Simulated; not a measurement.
According to r²SCAN in a plane-wave PAW code, Sc in the hcp (Mg type) structure (P6_3/mmc) relaxes to a = 3.329 Å, c = 5.191 Å. Sc has 12 nearest neighbours from 3.23 Å (anticuboctahedral).

Electronic character: metallic (no gap).

Measured, for comparison: V (Å³/atom) 24.77 [static lattice; 0 K; as given in K. Lejaeghere, V. Van Speybroeck, G. Van Oost et al., Critical reviews in solid state and materials sciences (2013), arXiv:1204.2733] against 24.91. The calculation is for a static lattice.

The r²SCAN relaxation kept the symmetry of its start. No spin polarisation was allowed. Axis ratios of metals converge slowly with the k-mesh, so a and c are less sure than the volume.

Potentials: the later of the program's two PAW sets.
